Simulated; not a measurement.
# BH₃ (triplet): one geometry, many settings at distance B1–H3 = 1.473 Å

What do other methods and options give for BH₃ (triplet) at this geometry, and how long do they take?

Computed with an electronic-structure code, Gaussian basis. Level: the settings change from run to run.

16 further runs of the same task are left out: 15 that didn't finish, 1 set aside as unsound or not needed.

## Step 1: The geometry

The geometry derives from a PBE0/def2-TZVP stationary point (not a proven minimum). One bond is set to the value named and the two fragments are kept rigid.

4 atoms, charge 0, spin multiplicity 3.

Atoms are counted from 1 here; the program's logs count them from 0.

Bond lengths: B1–H2 1.281 Å, B1–H4 1.281 Å. Angles: H2–B1–H4 49.8°.

## Step 2: CCSDTQ on ROHF/STO-3G

Contents of in.yaml:

```yaml
crystal:
  periodic: [false, false, false]
  atoms:
    - {symbol: B, position_ang: [-0.127636, 0.000010, 0.072515]}
    - {symbol: H, position_ang: [0.298674, 0.539088, -1.008424]}
    - {symbol: H, position_ang: [0.771741, -0.000061, 1.239069]}
    - {symbol: H, position_ang: [0.298591, -0.539133, -1.008425]}
basis:
  gaussian: {orbitals: STO-3G}
magnetization: {spin_polarized: false, initial_magnetization: 2}
correlation: {method: ccsdtq, electrons: outside_noble_gas, diis_vectors: 1}
```

On the command line:

```sh
$ dft run in.yaml --threads 1 --pin off --events-out ev --progress --plain --max-ram 2393MiB
```

The program printed:

```text
Functional definition: HF
  name "HF"
  cite "Fock, Z. Phys. 61, 126 (1930) doi:10.1007/BF01340294"
  parent pbe
  exchange = exact_x
  correlation = 0
108 factors; integrals over basis functions are off by at most 1.8e-8 eV
mean field evaluation 1: about -701.4689 eV, gradient 8.6e0 eV
mean field evaluation 2: about -701.4885 eV, gradient 8.5e0 eV
mean field evaluation 4: about -702.6526 eV, gradient 4.0e-1 eV
mean field evaluation 8: about -702.6541 eV, gradient 2.2e-4 eV
mean field evaluation 16: about -702.6541 eV, gradient 1.4e-6 eV
mean field -702.65411621 eV, -25.8220624948 hartree, gradient 1.4e-6 eV, S^2 2.000000; 0 other end points of the search recorded, 0 dependent functions left out
1 core orbitals not correlated: weight in the atoms' cores, before any rotation towards them, 1.000 or more for the frozen orbitals, at most 0.000 for the correlated occupied ones
reference -702.65411621 eV, -25.8220624948 hartree; 4, 2 occupied and 3, 5 virtual orbitals, 108 factors
second order -1.01954612 eV of doubles, -0.00675816 eV of singles
cycle   1  -1.39467613 eV  change   -3.7e-1 eV  update   5.5e-2
cycle   2  -1.64900978 eV  change   -2.5e-1 eV  update   2.5e-2
cycle   3  -1.66087237 eV  change   -1.2e-2 eV  update   5.5e-3
cycle   4  -1.66700372 eV  change   -6.1e-3 eV  update   2.9e-3
cycle   5  -1.66642762 eV  change    5.8e-4 eV  update   1.2e-3
cycle   6  -1.66560015 eV  change    8.3e-4 eV  update   7.1e-4
cycle   7  -1.66532804 eV  change    2.7e-4 eV  update   2.8e-4
cycle   8  -1.66513520 eV  change    1.9e-4 eV  update   1.5e-4
cycle   9  -1.66506758 eV  change    6.8e-5 eV  update   7.1e-5
cycle  10  -1.66498970 eV  change    7.8e-5 eV  update   4.6e-5
cycle  11  -1.66496552 eV  change    2.4e-5 eV  update   2.4e-5
cycle  12  -1.66495420 eV  change    1.1e-5 eV  update   1.5e-5
cycle  13  -1.66495825 eV  change   -4.1e-6 eV  update   8.0e-6
cycle  14  -1.66496382 eV  change   -5.6e-6 eV  update   5.1e-6
cycle  15  -1.66496626 eV  change   -2.4e-6 eV  update   2.7e-6
cycle  16  -1.66496770 eV  change   -1.4e-6 eV  update   1.7e-6
cycle  17  -1.66496769 eV  change    1.1e-8 eV  update   9.4e-7
cycle  18  -1.66496747 eV  change    2.2e-7 eV  update   6.3e-7
Total energy: -704.31908368 eV, -25.8832489206 hartree
```

It took 3.2 s on 1 thread of Arm Neoverse V2, shared host.

From the report: correlation -1.6650 eV; T1 0.013; largest double amplitude 0.10.

## Step 3: MP2 on UHF/def2-SVP

Contents of in.yaml:

```yaml
crystal:
  periodic: [false, false, false]
  atoms:
    - {symbol: B, position_ang: [-0.127636, 0.000010, 0.072515]}
    - {symbol: H, position_ang: [0.298674, 0.539088, -1.008424]}
    - {symbol: H, position_ang: [0.771741, -0.000061, 1.239069]}
    - {symbol: H, position_ang: [0.298591, -0.539133, -1.008425]}
basis:
  gaussian: {orbitals: def2-SVP, point_charges: [{charge: 0.50, position_ang: [4.784, 0.033, 0.009]}]}
magnetization: {spin_polarized: true, initial_magnetization: 2}
hamiltonian: {pseudopotentials: {relativity: scalar}}
correlation: {method: mp2, electrons: all}
scf: {lower_state_search: off}
output: {forces: true}
```

The command is unchanged.

The program printed:

```text
Functional definition: HF
  name "HF"
  cite "Fock, Z. Phys. 61, 126 (1930) doi:10.1007/BF01340294"
  parent pbe
  exchange = exact_x
  correlation = 0
these checks for a lower state are left out or cut short: starts, cluster_reference, orbital_swaps, neighbouring_geometries, increment
304 factors; integrals over basis functions are off by at most 9.4e-4 eV
mean field evaluation 1: about -712.5275 eV, gradient 8.4e0 eV
mean field evaluation 2: about -712.5288 eV, gradient 8.4e0 eV
mean field evaluation 4: about -713.4832 eV, gradient 9.8e-1 eV
mean field evaluation 8: about -713.5186 eV, gradient 3.2e-2 eV
mean field -713.51840908 eV, -26.2213178937 hartree, gradient 1.1e-6 eV, S^2 2.010168; 0 other end points of the search recorded, 0 dependent functions left out
reference -713.51840908 eV, -26.2213178937 hartree; 5, 3 occupied and 24, 26 virtual orbitals, 304 factors
second order -2.36696016 eV of doubles, -0.00000000 eV of singles
the calculation of the forces begins
Total energy: -715.88536924 eV, -26.3083020752 hartree
Relativity: scalar
Atom 0 at    -0.127636     0.000010     0.072515 Å, force     2.060481     0.000352     3.178935 eV/Å
Atom 1 at     0.298674     0.539088    -1.008424 Å, force     0.065370     0.081223    -0.057444 eV/Å
Atom 2 at     0.771741    -0.000061     1.239069 Å, force    -2.188710     0.000286    -3.091724 eV/Å
Atom 3 at     0.298591    -0.539133    -1.008425 Å, force     0.065516    -0.081859    -0.057243 eV/Å
Dipole moment:     0.099910    -0.000373    -0.344020 e Å
Checks for a lower state left out: starts, cluster_reference, orbital_swaps, neighbouring_geometries, increment
```

It took 0.15 s on 1 thread of Arm Neoverse V2, shared host.

From the report: ⟨S²⟩ of the determinant 2.010 (pure triplet: 2.00).

## Step 4: MRCISD+Q(relaxed)(2,4)/def2-mTZVP

Contents of in.yaml:

```yaml
crystal:
  periodic: [false, false, false]
  atoms:
    - {symbol: B, position_ang: [-0.127636, 0.000010, 0.072515]}
    - {symbol: H, position_ang: [0.298674, 0.539088, -1.008424]}
    - {symbol: H, position_ang: [0.771741, -0.000061, 1.239069]}
    - {symbol: H, position_ang: [0.298591, -0.539133, -1.008425]}
basis:
  gaussian: {orbitals: def2-mTZVP}
magnetization: {spin_polarized: false, initial_magnetization: 2}
hamiltonian: {pseudopotentials: {relativity: scalar}}
correlation: {method: fic_mrcisd_q_relaxed, electrons: outside_noble_gas, active_space: {window: {electrons: 2, orbitals: 4}, states: [{multiplicity: 3, weights: [1, 1, 1, 0.5]}]}}
```

Launched as before.

The program printed:

```text
Functional definition: HF
  name "HF"
  cite "Fock, Z. Phys. 61, 126 (1930) doi:10.1007/BF01340294"
  parent pbe
  exchange = exact_x
  correlation = 0
494 factors; integrals over basis functions are off by at most 2.0e-7 eV
mean field evaluation 1: about -712.7835 eV, gradient 1.0e1 eV
mean field evaluation 2: about -712.7878 eV, gradient 1.0e1 eV
mean field evaluation 4: about -713.8575 eV, gradient 5.7e-1 eV
mean field evaluation 8: about -713.8612 eV, gradient 3.9e-4 eV
mean field -713.86115430 eV, -26.2339135480 hartree, gradient 3.1e-6 eV, S^2 2.000000; 0 other end points of the search recorded, 0 dependent functions left out
reference -713.86115430 eV, -26.2339135480 hartree; 5, 3 occupied and 23, 25 virtual orbitals, 494 factors
state -713.61226419 eV, -26.2247670053 hartree
state -707.26846388 eV, -25.9916366440 hartree
state -706.83160145 eV, -25.9755822456 hartree
state -706.48392578 eV, -25.9628054003 hartree
contracted CI cycle   1: correlation 0.00000000 eV, 0.0000000000 hartree, residual 1.24e1 eV
contracted CI cycle   2: correlation -2.46027550 eV, -0.0904134570 hartree, residual 2.67e0 eV
contracted CI cycle   3: correlation -2.61976149 eV, -0.0962744591 hartree, residual 8.34e-1 eV
contracted CI cycle   4: correlation -2.63351137 eV, -0.0967797579 hartree, residual 2.32e-1 eV
contracted CI cycle   5: correlation -2.63483519 eV, -0.0968284075 hartree, residual 8.03e-2 eV
contracted CI cycle   6: correlation -2.63501063 eV, -0.0968348546 hartree, residual 3.54e-2 eV
contracted CI cycle   7: correlation -2.63504830 eV, -0.0968362390 hartree, residual 1.47e-2 eV
contracted CI cycle   8: correlation -2.63505392 eV, -0.0968364456 hartree, residual 5.58e-3 eV
contracted CI cycle   9: correlation -2.63505460 eV, -0.0968364706 hartree, residual 1.69e-3 eV
contracted CI cycle  10: correlation -2.63505467 eV, -0.0968364730 hartree, residual 5.56e-4 eV
contracted CI cycle  11: correlation -2.63505468 eV, -0.0968364732 hartree, residual 1.75e-4 eV
state -713.61226419 eV, -26.2247670053 hartree; corrected -716.42038636 eV, -26.3279635915 hartree
contracted CI cycle   1: correlation 0.00000000 eV, 0.0000000000 hartree, residual 1.21e1 eV
contracted CI cycle   2: correlation -2.69652925 eV, -0.0990956220 hartree, residual 2.44e0 eV
contracted CI cycle   3: correlation -2.86843505 eV, -0.1054130439 hartree, residual 1.24e0 eV
contracted CI cycle   4: correlation -2.86123718 eV, -0.1051485271 hartree, residual 9.13e-1 eV
contracted CI cycle   5: correlation -2.88981628 eV, -0.1061987896 hartree, residual 5.39e-1 eV
contracted CI cycle   6: correlation -2.89870143 eV, -0.1065253126 hartree, residual 3.98e-1 eV
contracted CI cycle   7: correlation -2.89863800 eV, -0.1065229818 hartree, residual 4.48e-1 eV
contracted CI cycle   8: correlation -2.90323967 eV, -0.1066920901 hartree, residual 2.44e-1 eV
contracted CI cycle   9: correlation -2.90536475 eV, -0.1067701853 hartree, residual 1.65e-1 eV
contracted CI cycle  10: correlation -2.90536270 eV, -0.1067701100 hartree, residual 1.70e-1 eV
contracted CI cycle  11: correlation -2.90628826 eV, -0.1068041236 hartree, residual 9.43e-2 eV
contracted CI cycle  12: correlation -2.90662621 eV, -0.1068165430 hartree, residual 5.84e-2 eV
contracted CI cycle  13: correlation -2.90662546 eV, -0.1068165154 hartree, residual 5.64e-2 eV
contracted CI cycle  14: correlation -2.90672859 eV, -0.1068203052 hartree, residual 2.80e-2 eV
contracted CI cycle  15: correlation -2.90675702 eV, -0.1068213501 hartree, residual 1.85e-2 eV
contracted CI cycle  16: correlation -2.90675553 eV, -0.1068212956 hartree, residual 1.41e-2 eV
contracted CI cycle  17: correlation -2.90676139 eV, -0.1068215109 hartree, residual 6.64e-3 eV
contracted CI cycle  18: correlation -2.90676317 eV, -0.1068215764 hartree, residual 1.10e-2 eV
contracted CI cycle  19: correlation -2.90676252 eV, -0.1068215524 hartree, residual 2.98e-3 eV
contracted CI cycle  20: correlation -2.90676270 eV, -0.1068215591 hartree, residual 1.25e-3 eV
contracted CI cycle  21: correlation -2.90676300 eV, -0.1068215699 hartree, residual 1.63e-2 eV
contracted CI cycle  22: correlation -2.90676274 eV, -0.1068215604 hartree, residual 4.81e-4 eV
contracted CI cycle  23: correlation -2.90676275 eV, -0.1068215607 hartree, residual 2.33e-4 eV
contracted CI cycle  24: correlation -2.90676275 eV, -0.1068215607 hartree, residual 3.42e-4 eV
contracted CI cycle  25: correlation -2.90676275 eV, -0.1068215608 hartree, residual 1.76e-4 eV
contracted CI cycle  26: correlation -2.90676275 eV, -0.1068215608 hartree, residual 1.30e-4 eV
contracted CI cycle  27: correlation -2.90676275 eV, -0.1068215608 hartree, residual 1.54e-4 eV
contracted CI cycle  28: correlation -2.90676275 eV, -0.1068215608 hartree, residual 7.39e-5 eV
state -707.26846388 eV, -25.9916366440 hartree; corrected -710.53360346 eV, -26.1116283103 hartree
contracted CI cycle   1: correlation 0.00000000 eV, 0.0000000000 hartree, residual 1.18e1 eV
contracted CI cycle   2: correlation -2.54048746 eV, -0.0933611920 hartree, residual 2.53e0 eV
contracted CI cycle   3: correlation -2.70244784 eV, -0.0993131263 hartree, residual 8.50e-1 eV
contracted CI cycle   4: correlation -2.72671974 eV, -0.1002051023 hartree, residual 3.99e-1 eV
contracted CI cycle   5: correlation -2.73195955 eV, -0.1003976618 hartree, residual 2.29e-1 eV
contracted CI cycle   6: correlation -2.73713925 eV, -0.1005880120 hartree, residual 4.05e-1 eV
contracted CI cycle   7: correlation -2.68051448 eV, -0.0985070903 hartree, residual 1.94e0 eV
contracted CI cycle   8: correlation -2.72051471 eV, -0.0999770714 hartree, residual 3.10e-1 eV
contracted CI cycle   9: correlation -2.72299761 eV, -0.1000683163 hartree, residual 1.17e-1 eV
contracted CI cycle  10: correlation -2.72344405 eV, -0.1000847228 hartree, residual 5.49e-2 eV
contracted CI cycle  11: correlation -2.72353329 eV, -0.1000880022 hartree, residual 2.51e-2 eV
contracted CI cycle  12: correlation -2.72356674 eV, -0.1000892317 hartree, residual 2.30e-2 eV
contracted CI cycle  13: correlation -2.72365313 eV, -0.1000924065 hartree, residual 6.61e-2 eV
contracted CI cycle  14: correlation -2.72341522 eV, -0.1000836632 hartree, residual 4.97e-2 eV
contracted CI cycle  15: correlation -2.72347117 eV, -0.1000857196 hartree, residual 1.59e-2 eV
contracted CI cycle  16: correlation -2.72347784 eV, -0.1000859644 hartree, residual 6.23e-3 eV
contracted CI cycle  17: correlation -2.72347978 eV, -0.1000860358 hartree, residual 4.95e-3 eV
contracted CI cycle  18: correlation -2.72348060 eV, -0.1000860661 hartree, residual 2.41e-3 eV
contracted CI cycle  19: correlation -2.72348088 eV, -0.1000860765 hartree, residual 1.84e-3 eV
contracted CI cycle  20: correlation -2.72348125 eV, -0.1000860898 hartree, residual 3.47e-3 eV
contracted CI cycle  21: correlation -2.72347666 eV, -0.1000859211 hartree, residual 2.27e-2 eV
contracted CI cycle  22: correlation -2.72348022 eV, -0.1000860520 hartree, residual 2.27e-3 eV
contracted CI cycle  23: correlation -2.72348035 eV, -0.1000860566 hartree, residual 7.68e-4 eV
contracted CI cycle  24: correlation -2.72348037 eV, -0.1000860574 hartree, residual 3.81e-4 eV
contracted CI cycle  25: correlation -2.72348037 eV, -0.1000860576 hartree, residual 1.64e-4 eV
contracted CI cycle  26: correlation -2.72348037 eV, -0.1000860576 hartree, residual 1.22e-4 eV
contracted CI cycle  27: correlation -2.72348037 eV, -0.1000860577 hartree, residual 3.27e-4 eV
contracted CI cycle  28: correlation -2.72348037 eV, -0.1000860574 hartree, residual 4.39e-4 eV
contracted CI cycle  29: correlation -2.72348037 eV, -0.1000860575 hartree, residual 1.05e-4 eV
contracted CI cycle  30: correlation -2.72348037 eV, -0.1000860575 hartree, residual 3.49e-5 eV
state -706.83160145 eV, -25.9755822456 hartree; corrected -709.86420689 eV, -26.0870284398 hartree
contracted CI cycle   1: correlation 0.00000000 eV, 0.0000000000 hartree, residual 1.21e1 eV
contracted CI cycle   2: correlation -2.71591344 eV, -0.0998079780 hartree, residual 2.63e0 eV
contracted CI cycle   3: correlation -2.88787353 eV, -0.1061273949 hartree, residual 9.20e-1 eV
contracted CI cycle   4: correlation -2.92244880 eV, -0.1073980125 hartree, residual 6.76e-1 eV
contracted CI cycle   5: correlation -3.03314117 eV, -0.1114658820 hartree, residual 2.64e0 eV
contracted CI cycle   6: correlation -2.82084906 eV, -0.1036642909 hartree, residual 8.92e-1 eV
contracted CI cycle   7: correlation -2.84081280 eV, -0.1043979447 hartree, residual 3.47e-1 eV
contracted CI cycle   8: correlation -2.84476077 eV, -0.1045430299 hartree, residual 1.86e-1 eV
contracted CI cycle   9: correlation -2.84562827 eV, -0.1045749100 hartree, residual 7.70e-2 eV
contracted CI cycle  10: correlation -2.84582538 eV, -0.1045821539 hartree, residual 5.25e-2 eV
contracted CI cycle  11: correlation -2.84624361 eV, -0.1045975235 hartree, residual 1.53e-1 eV
contracted CI cycle  12: correlation -2.84512623 eV, -0.1045564605 hartree, residual 1.30e-1 eV
contracted CI cycle  13: correlation -2.84545793 eV, -0.1045686503 hartree, residual 4.29e-2 eV
contracted CI cycle  14: correlation -2.84551330 eV, -0.1045706849 hartree, residual 2.15e-2 eV
contracted CI cycle  15: correlation -2.84552829 eV, -0.1045712359 hartree, residual 1.30e-2 eV
contracted CI cycle  16: correlation -2.84553544 eV, -0.1045714986 hartree, residual 9.58e-3 eV
contracted CI cycle  17: correlation -2.84553880 eV, -0.1045716221 hartree, residual 6.28e-3 eV
contracted CI cycle  18: correlation -2.84554053 eV, -0.1045716858 hartree, residual 5.91e-3 eV
contracted CI cycle  19: correlation -2.84554863 eV, -0.1045719832 hartree, residual 2.91e-2 eV
contracted CI cycle  20: correlation -2.84553621 eV, -0.1045715269 hartree, residual 7.87e-3 eV
contracted CI cycle  21: correlation -2.84553738 eV, -0.1045715699 hartree, residual 2.63e-3 eV
contracted CI cycle  22: correlation -2.84553753 eV, -0.1045715753 hartree, residual 9.08e-4 eV
contracted CI cycle  23: correlation -2.84553755 eV, -0.1045715760 hartree, residual 3.35e-4 eV
contracted CI cycle  24: correlation -2.84553755 eV, -0.1045715762 hartree, residual 2.53e-4 eV
contracted CI cycle  25: correlation -2.84553756 eV, -0.1045715765 hartree, residual 7.05e-4 eV
contracted CI cycle  26: correlation -2.84553754 eV, -0.1045715757 hartree, residual 5.57e-4 eV
contracted CI cycle  27: correlation -2.84553754 eV, -0.1045715759 hartree, residual 1.56e-4 eV
contracted CI cycle  28: correlation -2.84553754 eV, -0.1045715759 hartree, residual 6.88e-5 eV
contracted CI cycle  29: correlation -2.84553754 eV, -0.1045715759 hartree, residual 3.18e-5 eV
state -706.48392578 eV, -25.9628054003 hartree; corrected -709.72158297 eV, -26.0817871077 hartree
Total energy: -711.90828234 eV, -26.1621468273 hartree
Relativity: scalar
```

Wall time 1.3 s (1 thread of Arm Neoverse V2, shared host).

From the report: 8 determinants; active occupations (of the averaged states) 0.85, 0.43, 0.43, 0.29.

(Continued in part 2 of 2.)
